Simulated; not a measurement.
**AlBCl (quartet): wB97M-V, B2PLYP, RPA-PBE over vertical spin and charge gaps and displaced geometries, cc-pVDZ**

Aim: run AlBCl (quartet) with these functionals over vertical spin and charge gaps and displaced geometries, and hold them against the top wave-function level at the same points.

Method: cc-pVDZ, all electrons in the functionals, frozen cores in the correlation of double hybrids and RPA; program: unnamed code, Gaussian basis.

The runs, in order: wB97M-V, B2PLYP, RPA-PBE, at charge 0, quartet; charge 0, doublet; charge 0, sextet; charge 1, triplet; charge 1, quintet; displaced geometry v1; displaced geometry v2.

28 further runs of the same task are left out: 7 for a known fault of the program, 6 that didn't finish, 15 set aside as unsound or not needed.

### 1 The geometry

The geometry is a PBE0/def2-TZVP stationary point (not a proven minimum).

3 atoms, charge 0, spin multiplicity 4.

Atoms are counted from 1 here; the program's logs count them from 0.

Bond lengths: Al1–B2 1.930 Å, B2–Cl3 1.700 Å. Angles: Al1–B2–Cl3 180.0°.

No dispersion term is added; wB97M-V holds VV10 nonlocal correlation.

The geometry shown and the zero of energy belong to the point charge 0, quartet. The yardstick, UCCSDT(Q), and other wave-function levels (R restricted, U unrestricted, valence and pair active spaces) come from earlier runs.

### 2 wB97M-V, charge 0, quartet

in.yaml

```yaml
crystal:
  periodic: [false, false, false]
  atoms:
    - {symbol: Al, position_ang: [0.000000, 0.000000, 1.853400]}
    - {symbol: B, position_ang: [0.000000, 0.000000, -0.076600]}
    - {symbol: Cl, position_ang: [0.000000, 0.000000, -1.776800]}
basis:
  gaussian: {orbitals: cc-pVDZ}
magnetization: {spin_polarized: true, initial_magnetization: 3}
hamiltonian: {xc: {name: wB97M-V}}
output: {forces: true, orbitals: {seedname: orbitals}}
```

The run is started by

```bash
> dft run in.yaml --threads 1 --pin off --events-out ev --progress --plain --max-ram 2393MiB
```

Standard output, shortened:

```text
Functional definition: wB97M-V
  name "wB97M-V"
  cite "Mardirossian & Head-Gordon, J. Chem. Phys. 144, 214110 (2016) doi:10.1063/1.4952647"
  cite "Becke, J. Chem. Phys. 107, 8554 (1997) doi:10.1063/1.475007"
  cite "Vydrov & Van Voorhis, J. Chem. Phys. 133, 244103 (2010) doi:10.1063/1.3521275"
  # Of w^i u^j: cxij and so on, Table III.
[...]
  gx(w, u) = 1 - cx + cx01*u + cx10*w
  gss(w, u) = css00 + css04*u^4 + css10*w + css20*w^2 + css43*w^4*u^3
  gos(w, u) = cos00 + cos10*w + (cos20 + cos21*u)*w^2 + (cos60 + cos61*u)*w^6
[...]
      + integral(e_c_pw_mod_opposite_spin*gos(b97_w_opposite, b97_u_opposite)) + vv10(b, c)
509 factors; integrals over basis functions are off by at most 9.5e-4 eV
151 factors; integrals over basis functions are off by at most 2.1e-5 eV
[...]
mean field -19791.74246821 eV, -727.3331203818 hartree, gradient 5.0e-5 eV, S^2 3.752623; 0 other end points of the search recorded, 0 dependent functions left out
[...]
reference -19791.74249897 eV, -727.3331215123 hartree; 19, 16 occupied and 31, 34 virtual orbitals, 509 factors
Total energy: -19791.74249897 eV, -727.3331215123 hartree
Atom 0 at     0.000000     0.000000     1.853400 Å, force    -0.000000     0.000000     0.070378 eV/Å
Atom 1 at     0.000000     0.000000    -0.076600 Å, force    -0.000000    -0.000000     0.580295 eV/Å
Atom 2 at     0.000000     0.000000    -1.776800 Å, force     0.000000     0.000000    -0.650672 eV/Å
Dipole moment:    -0.000000    -0.000000     0.353850 e Å
```

Run time: 17 s. Hardware: 1 thread of AMD EPYC, shared host.

From the report: ⟨S²⟩ of the determinant 3.753 (pure quartet: 3.75).

### 3 wB97M-V, charge 0, doublet

Changes to in.yaml since step 2:

```diff
@@ -8,3 +8,3 @@
   gaussian: {orbitals: cc-pVDZ}
-magnetization: {spin_polarized: true, initial_magnetization: 3}
+magnetization: {spin_polarized: true, initial_magnetization: 1}
 hamiltonian: {xc: {name: wB97M-V}}
```

Same command.

Standard output, shortened:

```text
Functional definition: wB97M-V
  name "wB97M-V"
  cite "Mardirossian & Head-Gordon, J. Chem. Phys. 144, 214110 (2016) doi:10.1063/1.4952647"
  cite "Becke, J. Chem. Phys. 107, 8554 (1997) doi:10.1063/1.475007"
  cite "Vydrov & Van Voorhis, J. Chem. Phys. 133, 244103 (2010) doi:10.1063/1.3521275"
  # Of w^i u^j: cxij and so on, Table III.
[...]
  gx(w, u) = 1 - cx + cx01*u + cx10*w
  gss(w, u) = css00 + css04*u^4 + css10*w + css20*w^2 + css43*w^4*u^3
  gos(w, u) = cos00 + cos10*w + (cos20 + cos21*u)*w^2 + (cos60 + cos61*u)*w^6
[...]
      + integral(e_c_pw_mod_opposite_spin*gos(b97_w_opposite, b97_u_opposite)) + vv10(b, c)
509 factors; integrals over basis functions are off by at most 9.5e-4 eV
151 factors; integrals over basis functions are off by at most 2.1e-5 eV
[...]
mean field -19792.23559459 eV, -727.3512424420 hartree, gradient 2.5e-5 eV, S^2 0.751802; 2 other end points of the search recorded, 0 dependent functions left out
[...]
reference -19792.23562637 eV, -727.3512436100 hartree; 18, 17 occupied and 32, 33 virtual orbitals, 509 factors
Total energy: -19792.23562637 eV, -727.3512436100 hartree
Atom 0 at     0.000000     0.000000     1.853400 Å, force    -0.000000     0.000000     3.496823 eV/Å
Atom 1 at     0.000000     0.000000    -0.076600 Å, force    -0.000000    -0.000000    -3.073495 eV/Å
Atom 2 at     0.000000     0.000000    -1.776800 Å, force     0.000000     0.000000    -0.423328 eV/Å
Dipole moment:     0.000000    -0.000000    -0.406825 e Å
```

Wall time 27 s (1 thread of AMD EPYC, shared host).

From the report: ⟨S²⟩ of the determinant 0.752 (pure doublet: 0.75).

From charge 0, quartet: -0.493 eV.

### 4 wB97M-V, charge 0, sextet

Changes to in.yaml since step 3:

```diff
@@ -8,4 +8,4 @@
   gaussian: {orbitals: cc-pVDZ}
-magnetization: {spin_polarized: true, initial_magnetization: 1}
+magnetization: {spin_polarized: true, initial_magnetization: 5}
 hamiltonian: {xc: {name: wB97M-V}}
-output: {forces: true, orbitals: {seedname: orbitals}}
+output: {orbitals: {seedname: orbitals}}
```

The command is unchanged.

Standard output, shortened:

```text
Functional definition: wB97M-V
  name "wB97M-V"
  cite "Mardirossian & Head-Gordon, J. Chem. Phys. 144, 214110 (2016) doi:10.1063/1.4952647"
  cite "Becke, J. Chem. Phys. 107, 8554 (1997) doi:10.1063/1.475007"
  cite "Vydrov & Van Voorhis, J. Chem. Phys. 133, 244103 (2010) doi:10.1063/1.3521275"
  # Of w^i u^j: cxij and so on, Table III.
[...]
  gx(w, u) = 1 - cx + cx01*u + cx10*w
  gss(w, u) = css00 + css04*u^4 + css10*w + css20*w^2 + css43*w^4*u^3
  gos(w, u) = cos00 + cos10*w + (cos20 + cos21*u)*w^2 + (cos60 + cos61*u)*w^6
[...]
      + integral(e_c_pw_mod_opposite_spin*gos(b97_w_opposite, b97_u_opposite)) + vv10(b, c)
509 factors; integrals over basis functions are off by at most 9.5e-4 eV
151 factors; integrals over basis functions are off by at most 2.1e-5 eV
[...]
mean field -19784.08835097 eV, -727.0518367613 hartree, gradient 1.5e-5 eV, S^2 8.752048; 4 other end points of the search recorded, 0 dependent functions left out
reference -19784.08838239 eV, -727.0518379159 hartree; 20, 15 occupied and 30, 35 virtual orbitals, 509 factors
Total energy: -19784.08838239 eV, -727.0518379159 hartree
```

Wall time 44 s (1 thread of AMD EPYC, shared host).

From the report: ⟨S²⟩ of the determinant 8.752 (pure sextet: 8.75).

From charge 0, quartet: +7.654 eV.

### 5 wB97M-V, charge 1, triplet

Changes to in.yaml since step 4:

```diff
@@ -8,3 +8,4 @@
   gaussian: {orbitals: cc-pVDZ}
-magnetization: {spin_polarized: true, initial_magnetization: 5}
+total_charge: 1
+magnetization: {spin_polarized: true, initial_magnetization: 2}
 hamiltonian: {xc: {name: wB97M-V}}
```

The command is unchanged.

Standard output, shortened:

```text
Functional definition: wB97M-V
  name "wB97M-V"
  cite "Mardirossian & Head-Gordon, J. Chem. Phys. 144, 214110 (2016) doi:10.1063/1.4952647"
  cite "Becke, J. Chem. Phys. 107, 8554 (1997) doi:10.1063/1.475007"
  cite "Vydrov & Van Voorhis, J. Chem. Phys. 133, 244103 (2010) doi:10.1063/1.3521275"
  # Of w^i u^j: cxij and so on, Table III.
[...]
  gx(w, u) = 1 - cx + cx01*u + cx10*w
  gss(w, u) = css00 + css04*u^4 + css10*w + css20*w^2 + css43*w^4*u^3
  gos(w, u) = cos00 + cos10*w + (cos20 + cos21*u)*w^2 + (cos60 + cos61*u)*w^6
[...]
      + integral(e_c_pw_mod_opposite_spin*gos(b97_w_opposite, b97_u_opposite)) + vv10(b, c)
509 factors; integrals over basis functions are off by at most 9.5e-4 eV
151 factors; integrals over basis functions are off by at most 2.1e-5 eV
[...]
mean field -19784.57697080 eV, -727.0697932090 hartree, gradient 6.1e-6 eV, S^2 2.003318; 0 other end points of the search recorded, 0 dependent functions left out
reference -19784.57700416 eV, -727.0697944349 hartree; 18, 16 occupied and 32, 34 virtual orbitals, 509 factors
Total energy: -19784.57700416 eV, -727.0697944349 hartree
```

It took 18 s on 1 thread of AMD EPYC, shared host.

From the report: ⟨S²⟩ of the determinant 2.003 (pure triplet: 2.00).

From charge 0, quartet: +7.165 eV.

### 6 wB97M-V, charge 1, quintet

Changes to in.yaml since step 5:

```diff
@@ -9,3 +9,3 @@
 total_charge: 1
-magnetization: {spin_polarized: true, initial_magnetization: 2}
+magnetization: {spin_polarized: true, initial_magnetization: 4}
 hamiltonian: {xc: {name: wB97M-V}}
```

Launched as before.

Standard output, shortened:

```text
Functional definition: wB97M-V
  name "wB97M-V"
  cite "Mardirossian & Head-Gordon, J. Chem. Phys. 144, 214110 (2016) doi:10.1063/1.4952647"
  cite "Becke, J. Chem. Phys. 107, 8554 (1997) doi:10.1063/1.475007"
  cite "Vydrov & Van Voorhis, J. Chem. Phys. 133, 244103 (2010) doi:10.1063/1.3521275"
  # Of w^i u^j: cxij and so on, Table III.
[...]
  gx(w, u) = 1 - cx + cx01*u + cx10*w
  gss(w, u) = css00 + css04*u^4 + css10*w + css20*w^2 + css43*w^4*u^3
  gos(w, u) = cos00 + cos10*w + (cos20 + cos21*u)*w^2 + (cos60 + cos61*u)*w^6
[...]
      + integral(e_c_pw_mod_opposite_spin*gos(b97_w_opposite, b97_u_opposite)) + vv10(b, c)
509 factors; integrals over basis functions are off by at most 9.5e-4 eV
151 factors; integrals over basis functions are off by at most 2.1e-5 eV
[...]
mean field -19779.59614925 eV, -726.8867513932 hartree, gradient 2.7e-5 eV, S^2 6.006137; 1 other end points of the search recorded, 0 dependent functions left out
reference -19779.59618130 eV, -726.8867525708 hartree; 19, 15 occupied and 31, 35 virtual orbitals, 509 factors
Total energy: -19779.59618130 eV, -726.8867525708 hartree
```

Wall time 21 s (1 thread of AMD EPYC, shared host).

From the report: ⟨S²⟩ of the determinant 6.006 (pure quintet: 6.00).

From charge 0, quartet: +12.146 eV.

### 7 wB97M-V, displaced geometry v1

in.yaml

```yaml
crystal:
  periodic: [false, false, false]
  atoms:
    - {symbol: Al, position_ang: [-0.015433, -0.009008, 1.875040]}
    - {symbol: B, position_ang: [-0.016266, -0.025151, -0.066113]}
    - {symbol: Cl, position_ang: [0.031698, 0.034159, -1.808927]}
basis:
  gaussian: {orbitals: cc-pVDZ}
magnetization: {spin_polarized: true, initial_magnetization: 3}
hamiltonian: {xc: {name: wB97M-V}}
output: {orbitals: {seedname: orbitals}}
```

Same command.

Standard output, shortened:

```text
Functional definition: wB97M-V
  name "wB97M-V"
  cite "Mardirossian & Head-Gordon, J. Chem. Phys. 144, 214110 (2016) doi:10.1063/1.4952647"
  cite "Becke, J. Chem. Phys. 107, 8554 (1997) doi:10.1063/1.475007"
  cite "Vydrov & Van Voorhis, J. Chem. Phys. 133, 244103 (2010) doi:10.1063/1.3521275"
  # Of w^i u^j: cxij and so on, Table III.
[...]
  gx(w, u) = 1 - cx + cx01*u + cx10*w
  gss(w, u) = css00 + css04*u^4 + css10*w + css20*w^2 + css43*w^4*u^3
  gos(w, u) = cos00 + cos10*w + (cos20 + cos21*u)*w^2 + (cos60 + cos61*u)*w^6
[...]
      + integral(e_c_pw_mod_opposite_spin*gos(b97_w_opposite, b97_u_opposite)) + vv10(b, c)
509 factors; integrals over basis functions are off by at most 9.4e-4 eV
152 factors; integrals over basis functions are off by at most 2.2e-5 eV
[...]
mean field -19791.74272334 eV, -727.3331297575 hartree, gradient 2.7e-5 eV, S^2 3.752825; 0 other end points of the search recorded, 0 dependent functions left out
reference -19791.74275415 eV, -727.3331308898 hartree; 19, 16 occupied and 31, 34 virtual orbitals, 509 factors
Total energy: -19791.74275415 eV, -727.3331308898 hartree
```

Wall time 19 s (1 thread of AMD EPYC, shared host).

From the report: ⟨S²⟩ of the determinant 3.753 (pure quartet: 3.75).

From charge 0, quartet: 0.000 eV.

### 8 wB97M-V, displaced geometry v2

in.yaml

```yaml
crystal:
  periodic: [false, false, false]
  atoms:
    - {symbol: Al, position_ang: [0.084376, 0.005225, 1.848398]}
    - {symbol: B, position_ang: [-0.080498, 0.013599, -0.070009]}
    - {symbol: Cl, position_ang: [-0.003878, -0.018825, -1.778389]}
basis:
  gaussian: {orbitals: cc-pVDZ}
magnetization: {spin_polarized: true, initial_magnetization: 3}
hamiltonian: {xc: {name: wB97M-V}}
output: {forces: true, orbitals: {seedname: orbitals}}
```

The command is unchanged.

Standard output, shortened:

```text
Functional definition: wB97M-V
  name "wB97M-V"
  cite "Mardirossian & Head-Gordon, J. Chem. Phys. 144, 214110 (2016) doi:10.1063/1.4952647"
  cite "Becke, J. Chem. Phys. 107, 8554 (1997) doi:10.1063/1.475007"
  cite "Vydrov & Van Voorhis, J. Chem. Phys. 133, 244103 (2010) doi:10.1063/1.3521275"
  # Of w^i u^j: cxij and so on, Table III.
[...]
  gx(w, u) = 1 - cx + cx01*u + cx10*w
  gss(w, u) = css00 + css04*u^4 + css10*w + css20*w^2 + css43*w^4*u^3
  gos(w, u) = cos00 + cos10*w + (cos20 + cos21*u)*w^2 + (cos60 + cos61*u)*w^6
[...]
      + integral(e_c_pw_mod_opposite_spin*gos(b97_w_opposite, b97_u_opposite)) + vv10(b, c)
509 factors; integrals over basis functions are off by at most 9.4e-4 eV
152 factors; integrals over basis functions are off by at most 2.2e-5 eV
[...]
mean field -19791.73349482 eV, -727.3327906159 hartree, gradient 2.6e-5 eV, S^2 3.752683; 0 other end points of the search recorded, 0 dependent functions left out
[...]
reference -19791.73352563 eV, -727.3327917479 hartree; 19, 16 occupied and 31, 34 virtual orbitals, 509 factors
Total energy: -19791.73352563 eV, -727.3327917479 hartree
Atom 0 at     0.084376     0.005225     1.848398 Å, force    -0.090774     0.018099     0.172898 eV/Å
Atom 1 at    -0.080498     0.013599    -0.070009 Å, force     0.192056    -0.031934     0.213705 eV/Å
Atom 2 at    -0.003878    -0.018825    -1.778389 Å, force    -0.101282     0.013835    -0.386602 eV/Å
Dipole moment:     0.043797    -0.003751     0.370472 e Å
```

It took 18 s on 1 thread of AMD EPYC, shared host.

From the report: ⟨S²⟩ of the determinant 3.753 (pure quartet: 3.75).

From charge 0, quartet: +0.009 eV.

### 9 B2PLYP, charge 0, quartet

in.yaml

```yaml
crystal:
  periodic: [false, false, false]
  atoms:
    - {symbol: Al, position_ang: [0.000000, 0.000000, 1.853400]}
    - {symbol: B, position_ang: [0.000000, 0.000000, -0.076600]}
    - {symbol: Cl, position_ang: [0.000000, 0.000000, -1.776800]}
basis:
  gaussian: {orbitals: cc-pVDZ}
magnetization: {spin_polarized: true, initial_magnetization: 3}
hamiltonian: {xc: {name: B2PLYP}}
correlation: {electrons: outside_noble_gas}
```

Launched as before.

Standard output, shortened:

```text
Functional definition: B2PLYP
  name "B2PLYP"
  cite "Grimme, J. Chem. Phys. 124, 034108 (2006) doi:10.1063/1.2148954"
  cite "Becke, Phys. Rev. A 38, 3098 (1988) doi:10.1103/PhysRevA.38.3098"
  cite "Lee, Yang & Parr, Phys. Rev. B 37, 785 (1988) doi:10.1103/PhysRevB.37.785"
[...]
509 factors; integrals over basis functions are off by at most 9.5e-4 eV
[...]
mean field -19782.93398633 eV, -727.0094146435 hartree, gradient 8.4e-6 eV, S^2 3.755047; 2 other end points of the search recorded, 0 dependent functions left out
11 core orbitals not correlated: weight in the atoms' cores, before any rotation towards them, 1.000 or more for the frozen orbitals, at most 0.000 for the correlated occupied ones
reference -19782.93410628 eV, -727.0094190516 hartree; 8, 5 occupied and 31, 34 virtual orbitals, 509 factors
second order -8.11512661 eV of doubles, -0.00000000 eV of singles
Total energy: -19785.12519047 eV, -727.0899399102 hartree
```

Run time: 7.5 s. Hardware: 1 thread of AMD EPYC, shared host.

From the report: ⟨S²⟩ of the determinant 3.755 (pure quartet: 3.75).

### 10 B2PLYP, charge 0, doublet

Changes to in.yaml since step 9:

```diff
@@ -8,3 +8,3 @@
   gaussian: {orbitals: cc-pVDZ}
-magnetization: {spin_polarized: true, initial_magnetization: 3}
+magnetization: {spin_polarized: true, initial_magnetization: 1}
 hamiltonian: {xc: {name: B2PLYP}}
```

The command is unchanged.

Standard output, shortened:

```text
Functional definition: B2PLYP
  name "B2PLYP"
  cite "Grimme, J. Chem. Phys. 124, 034108 (2006) doi:10.1063/1.2148954"
  cite "Becke, Phys. Rev. A 38, 3098 (1988) doi:10.1103/PhysRevA.38.3098"
  cite "Lee, Yang & Parr, Phys. Rev. B 37, 785 (1988) doi:10.1103/PhysRevB.37.785"
[...]
509 factors; integrals over basis functions are off by at most 9.5e-4 eV
[...]
mean field -19783.25771970 eV, -727.0213116254 hartree, gradient 7.7e-6 eV, S^2 1.040423; 8 other end points of the search recorded, 0 dependent functions left out
11 core orbitals not correlated: weight in the atoms' cores, before any rotation towards them, 1.000 or more for the frozen orbitals, at most 0.000 for the correlated occupied ones
reference -19783.25784362 eV, -727.0213161792 hartree; 7, 6 occupied and 32, 33 virtual orbitals, 509 factors
second order -7.99509026 eV of doubles, -0.00000000 eV of singles
Total energy: -19785.41651799 eV, -727.1006459990 hartree
```

Wall time 20 s (1 thread of AMD EPYC, shared host).

From the report: ⟨S²⟩ of the determinant 1.040 (pure doublet: 0.75).

From charge 0, quartet: -0.291 eV.

### 11 B2PLYP, charge 0, sextet

Changes to in.yaml since step 10:

```diff
@@ -8,3 +8,3 @@
   gaussian: {orbitals: cc-pVDZ}
-magnetization: {spin_polarized: true, initial_magnetization: 1}
+magnetization: {spin_polarized: true, initial_magnetization: 5}
 hamiltonian: {xc: {name: B2PLYP}}
```

Launched as before.

Standard output, shortened:

```text
Functional definition: B2PLYP
  name "B2PLYP"
  cite "Grimme, J. Chem. Phys. 124, 034108 (2006) doi:10.1063/1.2148954"
  cite "Becke, Phys. Rev. A 38, 3098 (1988) doi:10.1103/PhysRevA.38.3098"
  cite "Lee, Yang & Parr, Phys. Rev. B 37, 785 (1988) doi:10.1103/PhysRevB.37.785"
[...]
509 factors; integrals over basis functions are off by at most 9.5e-4 eV
[...]
mean field -19776.00244911 eV, -726.7546853490 hartree, gradient 2.0e-6 eV, S^2 8.754095; 4 other end points of the search recorded, 0 dependent functions left out
11 core orbitals not correlated: weight in the atoms' cores, before any rotation towards them, 1.000 or more for the frozen orbitals, at most 0.000 for the correlated occupied ones
reference -19776.00257953 eV, -726.7546901417 hartree; 9, 4 occupied and 30, 35 virtual orbitals, 509 factors
second order -6.57768501 eV of doubles, -0.00000000 eV of singles
Total energy: -19777.77855448 eV, -726.8199560174 hartree
```

Run time: 18 s. Hardware: 1 thread of AMD EPYC, shared host.

From the report: ⟨S²⟩ of the determinant 8.754 (pure sextet: 8.75).

From charge 0, quartet: +7.347 eV.

### 12 B2PLYP, charge 1, triplet

Changes to in.yaml since step 11:

```diff
@@ -8,3 +8,4 @@
   gaussian: {orbitals: cc-pVDZ}
-magnetization: {spin_polarized: true, initial_magnetization: 5}
+total_charge: 1
+magnetization: {spin_polarized: true, initial_magnetization: 2}
 hamiltonian: {xc: {name: B2PLYP}}
```

Launched as before.

Standard output, shortened:

```text
Functional definition: B2PLYP
  name "B2PLYP"
  cite "Grimme, J. Chem. Phys. 124, 034108 (2006) doi:10.1063/1.2148954"
  cite "Becke, Phys. Rev. A 38, 3098 (1988) doi:10.1103/PhysRevA.38.3098"
  cite "Lee, Yang & Parr, Phys. Rev. B 37, 785 (1988) doi:10.1103/PhysRevB.37.785"
[...]
509 factors; integrals over basis functions are off by at most 9.5e-4 eV
[...]
mean field -19775.93883411 eV, -726.7523475407 hartree, gradient 7.1e-6 eV, S^2 2.006051; 0 other end points of the search recorded, 0 dependent functions left out
11 core orbitals not correlated: weight in the atoms' cores, before any rotation towards them, 1.000 or more for the frozen orbitals, at most 0.000 for the correlated occupied ones
reference -19775.93896190 eV, -726.7523522368 hartree; 7, 5 occupied and 32, 34 virtual orbitals, 509 factors
second order -7.50939491 eV of doubles, -0.00000000 eV of singles
Total energy: -19777.96649852 eV, -726.8268628335 hartree
```

Run time: 9 s. Hardware: 1 thread of AMD EPYC, shared host.

From the report: ⟨S²⟩ of the determinant 2.006 (pure triplet: 2.00).

From charge 0, quartet: +7.159 eV.

### 13 B2PLYP, charge 1, quintet

Changes to in.yaml since step 12:

```diff
@@ -9,3 +9,3 @@
 total_charge: 1
-magnetization: {spin_polarized: true, initial_magnetization: 2}
+magnetization: {spin_polarized: true, initial_magnetization: 4}
 hamiltonian: {xc: {name: B2PLYP}}
```

Launched as before.

Standard output, shortened:

```text
Functional definition: B2PLYP
  name "B2PLYP"
  cite "Grimme, J. Chem. Phys. 124, 034108 (2006) doi:10.1063/1.2148954"
  cite "Becke, Phys. Rev. A 38, 3098 (1988) doi:10.1103/PhysRevA.38.3098"
  cite "Lee, Yang & Parr, Phys. Rev. B 37, 785 (1988) doi:10.1103/PhysRevB.37.785"
[...]
509 factors; integrals over basis functions are off by at most 9.5e-4 eV
[...]
mean field -19771.29775446 eV, -726.5817910093 hartree, gradient 7.1e-6 eV, S^2 6.015904; 2 other end points of the search recorded, 0 dependent functions left out
11 core orbitals not correlated: weight in the atoms' cores, before any rotation towards them, 1.000 or more for the frozen orbitals, at most 0.000 for the correlated occupied ones
reference -19771.29788015 eV, -726.5817956286 hartree; 8, 4 occupied and 31, 35 virtual orbitals, 509 factors
second order -6.51020732 eV of doubles, -0.00000000 eV of singles
Total energy: -19773.05563613 eV, -726.6463919693 hartree
```

Run time: 8.1 s. Hardware: 1 thread of AMD EPYC, shared host.

From the report: ⟨S²⟩ of the determinant 6.016 (pure quintet: 6.00).

From charge 0, quartet: +12.070 eV.

(Continued in part 2 of 2.)
